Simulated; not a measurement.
# AlH3 (triplet): PBE, BLYP, r2SCAN, B97M-V, PBE0, B3LYP over vertical spin and charge gaps, def2-QZVPP, part 2 of 3

Gaussian basis; def2-QZVPP, all electrons in the functionals. Earlier steps stand in the parts before.

## Step 13: r2SCAN, charge 0, singlet

Contents of in.yaml:

```yaml
crystal:
  periodic: [false, false, false]
  atoms:
    - {symbol: Al, position_ang: [0.000000, 0.074413, -0.095633]}
    - {symbol: H, position_ang: [0.000000, -1.372409, -0.753982]}
    - {symbol: H, position_ang: [0.420650, -0.309773, 1.656991]}
    - {symbol: H, position_ang: [-0.420650, -0.309773, 1.656991]}
basis:
  gaussian: {orbitals: "def2-QZVPP.json"}
magnetization: {spin_polarized: true, initial_magnetization: 0}
hamiltonian: {xc: {name: r2SCAN}}
```

Run with:

```
$ dft run in.yaml --threads 2 --pin off --events-out ev --progress --plain --max-ram 16896MiB --backend cuda --devices 0, --max-vram 18GiB
```

The program printed, shortened:

```text
Functional definition: r2SCAN
  name "r2SCAN"
  cite "Furness, Kaplan, Ning, Perdew & Sun, J. Phys. Chem. Lett. 11, 8208 (2020) doi:10.1021/acs.jpclett.0c02405"
  cite "Furness, Kaplan, Ning, Perdew & Sun, J. Phys. Chem. Lett. 11, 9248 (2020) doi:10.1021/acs.jpclett.0c03077"
  parent r2scan
[...]
544 factors; their error is unknown
[...]
mean field -6641.99008300 eV, -244.0886334477 hartree, gradient 1.4e-5 eV, S^2 0.680513; 9 other end points of the search recorded, 0 dependent functions left out
reference -6641.99010823 eV, -244.0886343749 hartree; 8, 8 occupied and 152, 152 virtual orbitals, 544 factors
Total energy: -6641.99010823 eV, -244.0886343749 hartree
```

Run time: 3.6 s. Hardware: 1 × H100 (card shared with other runs) with 2 threads of AMD EPYC 7R13, shared host; peak host memory 0.83 GiB.

From the report: ⟨S²⟩ of the determinant 0.681 (pure singlet: 0.00). The determinant is far from a pure spin state, so its energy mixes those of several spin states (harmless only where they are near-degenerate, as at dissociation).

From charge 0, triplet: -0.097 eV.

## Step 14: r2SCAN, charge 0, quintet

in.yaml: that of step 13 with these lines changed.

```diff
@@ -9,3 +9,3 @@
   gaussian: {orbitals: "def2-QZVPP.json"}
-magnetization: {spin_polarized: true, initial_magnetization: 0}
+magnetization: {spin_polarized: true, initial_magnetization: 4}
 hamiltonian: {xc: {name: r2SCAN}}
```

Launched as before.

The program printed, shortened:

```text
Functional definition: r2SCAN
  name "r2SCAN"
  cite "Furness, Kaplan, Ning, Perdew & Sun, J. Phys. Chem. Lett. 11, 8208 (2020) doi:10.1021/acs.jpclett.0c02405"
  cite "Furness, Kaplan, Ning, Perdew & Sun, J. Phys. Chem. Lett. 11, 9248 (2020) doi:10.1021/acs.jpclett.0c03077"
  parent r2scan
[...]
544 factors; their error is unknown
[...]
mean field -6634.88158736 eV, -243.8274010511 hartree, gradient 5.2e-5 eV, S^2 6.001534; 8 other end points of the search recorded, 0 dependent functions left out
reference -6634.88161689 eV, -243.8274021363 hartree; 10, 6 occupied and 150, 154 virtual orbitals, 544 factors
Total energy: -6634.88161689 eV, -243.8274021363 hartree
```

Run time: 6.5 s. Hardware: 1 × H100 (card shared with other runs) with 2 threads of AMD EPYC 7R13, shared host; peak host memory 0.83 GiB.

From the report: ⟨S²⟩ of the determinant 6.002 (pure quintet: 6.00).

From charge 0, triplet: +7.012 eV.

## Step 15: r2SCAN, charge 1, doublet

in.yaml: that of step 14 with these lines changed.

```diff
@@ -9,3 +9,4 @@
   gaussian: {orbitals: "def2-QZVPP.json"}
-magnetization: {spin_polarized: true, initial_magnetization: 4}
+total_charge: 1
+magnetization: {spin_polarized: true, initial_magnetization: 1}
 hamiltonian: {xc: {name: r2SCAN}}
```

Launched as before.

The program printed, shortened:

```text
Functional definition: r2SCAN
  name "r2SCAN"
  cite "Furness, Kaplan, Ning, Perdew & Sun, J. Phys. Chem. Lett. 11, 8208 (2020) doi:10.1021/acs.jpclett.0c02405"
  cite "Furness, Kaplan, Ning, Perdew & Sun, J. Phys. Chem. Lett. 11, 9248 (2020) doi:10.1021/acs.jpclett.0c03077"
  parent r2scan
[...]
544 factors; their error is unknown
[...]
mean field -6634.67480778 eV, -243.8198020418 hartree, gradient 3.0e-5 eV, S^2 0.755012; 0 other end points of the search recorded, 0 dependent functions left out
reference -6634.67482260 eV, -243.8198025864 hartree; 8, 7 occupied and 152, 153 virtual orbitals, 544 factors
Total energy: -6634.67482260 eV, -243.8198025864 hartree
```

Wall time 1.3 s (1 × H100 (card shared with other runs) with 2 threads of AMD EPYC 7R13, shared host); peak host memory 0.82 GiB.

From the report: ⟨S²⟩ of the determinant 0.755 (pure doublet: 0.75).

From charge 0, triplet: +7.219 eV.

## Step 16: r2SCAN, charge 1, quartet

in.yaml: that of step 15 with these lines changed.

```diff
@@ -10,3 +10,3 @@
 total_charge: 1
-magnetization: {spin_polarized: true, initial_magnetization: 1}
+magnetization: {spin_polarized: true, initial_magnetization: 3}
 hamiltonian: {xc: {name: r2SCAN}}
```

Same command.

The program printed, shortened:

```text
Functional definition: r2SCAN
  name "r2SCAN"
  cite "Furness, Kaplan, Ning, Perdew & Sun, J. Phys. Chem. Lett. 11, 8208 (2020) doi:10.1021/acs.jpclett.0c02405"
  cite "Furness, Kaplan, Ning, Perdew & Sun, J. Phys. Chem. Lett. 11, 9248 (2020) doi:10.1021/acs.jpclett.0c03077"
  parent r2scan
[...]
544 factors; their error is unknown
[...]
mean field -6630.04070247 eV, -243.6495018126 hartree, gradient 7.5e-5 eV, S^2 3.751378; 0 other end points of the search recorded, 0 dependent functions left out
reference -6630.04072030 eV, -243.6495024679 hartree; 9, 6 occupied and 151, 154 virtual orbitals, 544 factors
Total energy: -6630.04072030 eV, -243.6495024679 hartree
```

It took 2.1 s on 1 × H100 (card shared with other runs) with 2 threads of AMD EPYC 7R13, shared host; peak host memory 0.82 GiB.

From the report: ⟨S²⟩ of the determinant 3.751 (pure quartet: 3.75).

From charge 0, triplet: +11.853 eV.

## Step 17: B97M-V, charge 0, triplet

in.yaml: that of step 16 with these lines changed.

```diff
@@ -9,4 +9,3 @@
   gaussian: {orbitals: "def2-QZVPP.json"}
-total_charge: 1
-magnetization: {spin_polarized: true, initial_magnetization: 3}
-hamiltonian: {xc: {name: r2SCAN}}
+magnetization: {spin_polarized: true, initial_magnetization: 2}
+hamiltonian: {xc: {name: B97M-V}}
```

Same command.

The program printed, shortened:

```text
Functional definition: B97M-V
  name "B97M-V"
  cite "Mardirossian & Head-Gordon, J. Chem. Phys. 142, 074111 (2015) doi:10.1063/1.4907719"
  cite "Becke, J. Chem. Phys. 107, 8554 (1997) doi:10.1063/1.475007"
  cite "Vydrov & Van Voorhis, J. Chem. Phys. 133, 244103 (2010) doi:10.1063/1.3521275"
  # Of w^i u^j: cxij and so on, Table III.
[...]
  gx(w, u) = cx00 + cx01*u + cx02*u^2 + (cx10 + cx11*u)*w
[...]
  gos(w, u) = cos00 + cos01*u + cos03*u^3 + cos10*w + cos32*w^3*u^2
[...]
      + integral(e_c_pw_mod_opposite_spin*gos(b97_w_opposite, b97_u_opposite)) + vv10(b, c)
544 factors; their error is unknown
[...]
mean field -6640.93727317 eV, -244.0499434002 hartree, gradient 7.4e-5 eV, S^2 2.001994; 0 other end points of the search recorded, 0 dependent functions left out
reference -6640.93734886 eV, -244.0499461817 hartree; 9, 7 occupied and 151, 153 virtual orbitals, 544 factors
Total energy: -6640.93734886 eV, -244.0499461817 hartree
```

It took 13 s on 1 × H100 (card shared with other runs) with 2 threads of AMD EPYC 7R13, shared host; peak host memory 0.86 GiB.

From the report: ⟨S²⟩ of the determinant 2.002 (pure triplet: 2.00).

## Step 18: B97M-V, charge 0, singlet

in.yaml: that of step 17 with these lines changed.

```diff
@@ -9,3 +9,3 @@
   gaussian: {orbitals: "def2-QZVPP.json"}
-magnetization: {spin_polarized: true, initial_magnetization: 2}
+magnetization: {spin_polarized: true, initial_magnetization: 0}
 hamiltonian: {xc: {name: B97M-V}}
```

Same command.

The program printed, shortened:

```text
Functional definition: B97M-V
  name "B97M-V"
  cite "Mardirossian & Head-Gordon, J. Chem. Phys. 142, 074111 (2015) doi:10.1063/1.4907719"
  cite "Becke, J. Chem. Phys. 107, 8554 (1997) doi:10.1063/1.475007"
  cite "Vydrov & Van Voorhis, J. Chem. Phys. 133, 244103 (2010) doi:10.1063/1.3521275"
  # Of w^i u^j: cxij and so on, Table III.
[...]
  gx(w, u) = cx00 + cx01*u + cx02*u^2 + (cx10 + cx11*u)*w
[...]
  gos(w, u) = cos00 + cos01*u + cos03*u^3 + cos10*w + cos32*w^3*u^2
[...]
      + integral(e_c_pw_mod_opposite_spin*gos(b97_w_opposite, b97_u_opposite)) + vv10(b, c)
544 factors; their error is unknown
[...]
mean field -6641.24475511 eV, -244.0612431528 hartree, gradient 1.4e-5 eV, S^2 0.347779; 11 other end points of the search recorded, 0 dependent functions left out
reference -6641.24482644 eV, -244.0612457741 hartree; 8, 8 occupied and 152, 152 virtual orbitals, 544 factors
Total energy: -6641.24482644 eV, -244.0612457741 hartree
```

It took 4.8 s on 1 × H100 (card shared with other runs) with 2 threads of AMD EPYC 7R13, shared host; peak host memory 0.87 GiB.

From the report: ⟨S²⟩ of the determinant 0.348 (pure singlet: 0.00).

From charge 0, triplet: -0.307 eV.

## Step 19: B97M-V, charge 0, quintet

in.yaml: that of step 18 with these lines changed.

```diff
@@ -9,3 +9,3 @@
   gaussian: {orbitals: "def2-QZVPP.json"}
-magnetization: {spin_polarized: true, initial_magnetization: 0}
+magnetization: {spin_polarized: true, initial_magnetization: 4}
 hamiltonian: {xc: {name: B97M-V}}
```

Same command.

The program printed, shortened:

```text
Functional definition: B97M-V
  name "B97M-V"
  cite "Mardirossian & Head-Gordon, J. Chem. Phys. 142, 074111 (2015) doi:10.1063/1.4907719"
  cite "Becke, J. Chem. Phys. 107, 8554 (1997) doi:10.1063/1.475007"
  cite "Vydrov & Van Voorhis, J. Chem. Phys. 133, 244103 (2010) doi:10.1063/1.3521275"
  # Of w^i u^j: cxij and so on, Table III.
[...]
  gx(w, u) = cx00 + cx01*u + cx02*u^2 + (cx10 + cx11*u)*w
[...]
  gos(w, u) = cos00 + cos01*u + cos03*u^3 + cos10*w + cos32*w^3*u^2
[...]
      + integral(e_c_pw_mod_opposite_spin*gos(b97_w_opposite, b97_u_opposite)) + vv10(b, c)
544 factors; their error is unknown
[...]
mean field -6633.40658966 eV, -243.7731958854 hartree, gradient 5.5e-5 eV, S^2 6.000844; 6 other end points of the search recorded, 0 dependent functions left out
reference -6633.40665773 eV, -243.7731983869 hartree; 10, 6 occupied and 150, 154 virtual orbitals, 544 factors
Total energy: -6633.40665773 eV, -243.7731983869 hartree
```

It took 10 s on 1 × H100 (card shared with other runs) with 2 threads of AMD EPYC 7R13, shared host; peak host memory 0.86 GiB.

From the report: ⟨S²⟩ of the determinant 6.001 (pure quintet: 6.00).

From charge 0, triplet: +7.531 eV.

## Step 20: B97M-V, charge 1, doublet

in.yaml: that of step 19 with these lines changed.

```diff
@@ -9,3 +9,4 @@
   gaussian: {orbitals: "def2-QZVPP.json"}
-magnetization: {spin_polarized: true, initial_magnetization: 4}
+total_charge: 1
+magnetization: {spin_polarized: true, initial_magnetization: 1}
 hamiltonian: {xc: {name: B97M-V}}
```

Launched as before.

The program printed, shortened:

```text
Functional definition: B97M-V
  name "B97M-V"
  cite "Mardirossian & Head-Gordon, J. Chem. Phys. 142, 074111 (2015) doi:10.1063/1.4907719"
  cite "Becke, J. Chem. Phys. 107, 8554 (1997) doi:10.1063/1.475007"
  cite "Vydrov & Van Voorhis, J. Chem. Phys. 133, 244103 (2010) doi:10.1063/1.3521275"
  # Of w^i u^j: cxij and so on, Table III.
[...]
  gx(w, u) = cx00 + cx01*u + cx02*u^2 + (cx10 + cx11*u)*w
[...]
  gos(w, u) = cos00 + cos01*u + cos03*u^3 + cos10*w + cos32*w^3*u^2
[...]
      + integral(e_c_pw_mod_opposite_spin*gos(b97_w_opposite, b97_u_opposite)) + vv10(b, c)
544 factors; their error is unknown
[...]
mean field -6633.83099637 eV, -243.7887925444 hartree, gradient 3.2e-5 eV, S^2 0.751649; 0 other end points of the search recorded, 0 dependent functions left out
reference -6633.83105736 eV, -243.7887947856 hartree; 8, 7 occupied and 152, 153 virtual orbitals, 544 factors
Total energy: -6633.83105736 eV, -243.7887947856 hartree
```

Wall time 1.8 s (1 × H100 (card shared with other runs) with 2 threads of AMD EPYC 7R13, shared host); peak host memory 0.85 GiB.

From the report: ⟨S²⟩ of the determinant 0.752 (pure doublet: 0.75).

From charge 0, triplet: +7.106 eV.

## Step 21: B97M-V, charge 1, quartet

in.yaml: that of step 20 with these lines changed.

```diff
@@ -10,3 +10,3 @@
 total_charge: 1
-magnetization: {spin_polarized: true, initial_magnetization: 1}
+magnetization: {spin_polarized: true, initial_magnetization: 3}
 hamiltonian: {xc: {name: B97M-V}}
```

Launched as before.

The program printed, shortened:

```text
Functional definition: B97M-V
  name "B97M-V"
  cite "Mardirossian & Head-Gordon, J. Chem. Phys. 142, 074111 (2015) doi:10.1063/1.4907719"
  cite "Becke, J. Chem. Phys. 107, 8554 (1997) doi:10.1063/1.475007"
  cite "Vydrov & Van Voorhis, J. Chem. Phys. 133, 244103 (2010) doi:10.1063/1.3521275"
  # Of w^i u^j: cxij and so on, Table III.
[...]
  gx(w, u) = cx00 + cx01*u + cx02*u^2 + (cx10 + cx11*u)*w
[...]
  gos(w, u) = cos00 + cos01*u + cos03*u^3 + cos10*w + cos32*w^3*u^2
[...]
      + integral(e_c_pw_mod_opposite_spin*gos(b97_w_opposite, b97_u_opposite)) + vv10(b, c)
544 factors; their error is unknown
[...]
mean field -6628.65290606 eV, -243.5985012354 hartree, gradient 2.2e-5 eV, S^2 3.750878; 0 other end points of the search recorded, 0 dependent functions left out
reference -6628.65298423 eV, -243.5985041082 hartree; 9, 6 occupied and 151, 154 virtual orbitals, 544 factors
Total energy: -6628.65298423 eV, -243.5985041082 hartree
```

It took 2.6 s on 1 × H100 (card shared with other runs) with 2 threads of AMD EPYC 7R13, shared host; peak host memory 0.85 GiB.

From the report: ⟨S²⟩ of the determinant 3.751 (pure quartet: 3.75).

From charge 0, triplet: +12.284 eV.

## Step 22: PBE0, charge 0, triplet

in.yaml: that of step 21 with these lines changed.

```diff
@@ -9,4 +9,4 @@
   gaussian: {orbitals: "def2-QZVPP.json"}
-total_charge: 1
-magnetization: {spin_polarized: true, initial_magnetization: 3}
-hamiltonian: {xc: {name: B97M-V}}
+magnetization: {spin_polarized: true, initial_magnetization: 2}
+hamiltonian: {xc: {name: PBE0}}
+output: {orbitals: {seedname: orbitals}}
```

Same command.

The program printed, shortened:

```text
Functional definition: PBE0
  name "PBE0"
  cite "Adamo & Barone, J. Chem. Phys. 110, 6158 (1999) doi:10.1063/1.478522"
  cite "Perdew, Burke & Ernzerhof, Phys. Rev. Lett. 77, 3865 (1996) doi:10.1103/PhysRevLett.77.3865"
  parent pbe
[...]
599 factors; their error is unknown
[...]
mean field -6639.34751310 eV, -243.9915207951 hartree, gradient 4.8e-5 eV, S^2 2.002364; 0 other end points of the search recorded, 0 dependent functions left out
reference -6639.34755380 eV, -243.9915222908 hartree; 9, 7 occupied and 151, 153 virtual orbitals, 599 factors
Total energy: -6639.34755380 eV, -243.9915222908 hartree
```

Wall time 7.5 s (1 × H100 (card shared with other runs) with 2 threads of AMD EPYC 7R13, shared host); peak host memory 0.82 GiB.

From the report: ⟨S²⟩ of the determinant 2.002 (pure triplet: 2.00).

## Step 23: PBE0, charge 0, singlet

in.yaml: that of step 22 with these lines changed.

```diff
@@ -9,3 +9,3 @@
   gaussian: {orbitals: "def2-QZVPP.json"}
-magnetization: {spin_polarized: true, initial_magnetization: 2}
+magnetization: {spin_polarized: true, initial_magnetization: 0}
 hamiltonian: {xc: {name: PBE0}}
```

Launched as before.

The program printed, shortened:

```text
Functional definition: PBE0
  name "PBE0"
  cite "Adamo & Barone, J. Chem. Phys. 110, 6158 (1999) doi:10.1063/1.478522"
  cite "Perdew, Burke & Ernzerhof, Phys. Rev. Lett. 77, 3865 (1996) doi:10.1103/PhysRevLett.77.3865"
  parent pbe
[...]
599 factors; their error is unknown
[...]
mean field -6639.56754604 eV, -243.9996068565 hartree, gradient 1.6e-5 eV, S^2 0.530563; 5 other end points of the search recorded, 0 dependent functions left out
reference -6639.56758410 eV, -243.9996082550 hartree; 8, 8 occupied and 152, 152 virtual orbitals, 599 factors
Total energy: -6639.56758410 eV, -243.9996082550 hartree
```

It took 1.8 s on 1 × H100 (card shared with other runs) with 2 threads of AMD EPYC 7R13, shared host; peak host memory 0.82 GiB.

From the report: ⟨S²⟩ of the determinant 0.531 (pure singlet: 0.00). The determinant is far from a pure spin state, so its energy mixes those of several spin states (harmless only where they are near-degenerate, as at dissociation).

From charge 0, triplet: -0.220 eV.

(Continued in part 3 of 3.)
